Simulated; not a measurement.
With PBE in a plane-wave PAW code, SnS in the orthorhombic phase (Pnma; Sn on 4c, S on 4c) relaxes to a = 11.457 Å, b = 4.024 Å, c = 4.452 Å. Sn has 3 nearest neighbours from 2.66 Å (trigonal pyramidal); S has 3 nearest neighbours from 2.66 Å (trigonal pyramidal). Against the elements it lies at -0.46 eV/atom, with no fitted shifts.

The Kohn–Sham gap is 0.93 eV (indirect).

Measured, for comparison: gap (eV) 1.08 [compiled measured gap; temperature not stated; as given in Manish Kothakonda, Aaron D. Kaplan, Eric B. Isaacs et al., ACS Materials Au (2022), arXiv:2208.02841] against 0.93 (no spin–orbit coupling). The calculation is for a static lattice.

The PBE relaxation kept the symmetry of its start. A crystal of weakly bound layers computed without a dispersion correction: the cell and the soft elastic constants depend strongly on that. The references are the lowest solids computed at this level, not always the standard phases. Scalar-relativistic: spin–orbit coupling is off unless named, which matters more the heavier the elements.

Potentials: the earlier of the program's two PAW sets.
